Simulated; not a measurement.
Problem. SiC (wurtzite, space group No. 186) is relaxed with the unnamed program at the PBEsol level (PAW). What lattice parameters of the conventional cell result?

Solution. a = 3.076 Å, c = 5.048 Å.

Problem. Give the free coordinates with the occupied sites.

Solution. In one choice of origin and axes:

```json
[
 {"atom": "Si", "site": "2b", "symmetry": "3m.", "x": "0.6667", "y": "0.3333", "z": "0.0005"},
 {"atom": "C", "site": "2b", "symmetry": "3m.", "x": "0.3333", "y": "0.6667", "z": "0.1247"}
]
```

Problem. Is it a metal or does it have a gap at this level?

Solution. A gap of 2.12 eV, indirect.

Measured, for comparison: gap (eV) 3.33 [temperature not stated; as given in Daiki Deguchi, Kazunori Sato, Hiori Kino et al., Japanese Journal of Applied Physics (2016), arXiv:1512.06930] against 2.12; a (Å) 3.076 [room temperature; as given in Beate Paulus, Fa-Jian Shi, Hermann Stoll, Journal of Physics Condensed Matter (1997), arXiv:cond-mat/9701136] against 3.076; c (Å) 5.048 [room temperature; as given in Beate Paulus, Fa-Jian Shi, Hermann Stoll, Journal of Physics Condensed Matter (1997), arXiv:cond-mat/9701136] against 5.048. The calculation is for a static lattice.

Space group P6_3mc (wurtzite). The PBEsol relaxation kept the symmetry of its start.

Potentials: the later of the program's two PAW sets.
